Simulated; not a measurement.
For zinc-blende CdS (metastable phase), PBEsol (plane waves, PAW) gives:

```
Property                   Result
-------------------  ------------
lattice parameter a       5.824 Å
bulk modulus B0          61.4 GPa
cohesive energy      2.92 eV/atom
```

Task: What does HSE06-D3(BJ) (PAW) give for the same quantities?

Result: 
- lattice constant a: 5.809 Å (drops by 0.3 %)
- bulk modulus: 66.0 GPa (grows by 7.5 %)
- cohesive energy: 3.00 eV/atom (goes up by 0.08 eV/atom)

For comparison: lattice constant a 5.832 Å (measured, room temperature, no zero-point or thermal correction, our sources range from 5.818 to 5.832; as tabulated in arXiv:1206.3780); cohesive energy 2.87 eV/atom (measured, zero-point energy (9/8 kB θD) added and atomic spin-orbit splittings removed, spin-orbit-averaged atoms; as tabulated in Albrecht et al. (1997), arXiv:cond-mat/9706128).

Changes are worked out from the printed values.

Unless a cell is named, each level is at its own relaxed cell (PBEsol 24.70, HSE06-D3(BJ) 24.50 Å³/atom).

The program's density-functional and Hartree–Fock values are scalar-relativistic unless marked +SOC, with PAW data made under PBE.
